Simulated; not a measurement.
Q: TiPbO$_{3}$ (cubic perovskite, space group No. 221) is relaxed with plane-wave PAW PBE. What lattice parameters of the conventional cell result?

A: a = 3.967 Å.

Q: Is it a metal or does it have a gap at this level?

A: A gap of 1.66 eV.

Measured, for comparison: a (Å) 3.930 [0 K or low temperature; 0 K; as given in D. I. Bilc, R. Orlando, R. Shaltaf et al., Physical Review B (2008), arXiv:0805.0753] against 3.967. The calculation is for a static lattice.

Space group Pm-3m (cubic perovskite). This is a known high-temperature phase of the composition, computed here at zero pressure and temperature. The PBE relaxation kept the symmetry of its start; whether a distortion lowers the energy is not shown. No spin polarisation was allowed. Scalar-relativistic: spin–orbit coupling is off unless named, which matters more the heavier the elements.

Potentials: the earlier of the program's two PAW sets.
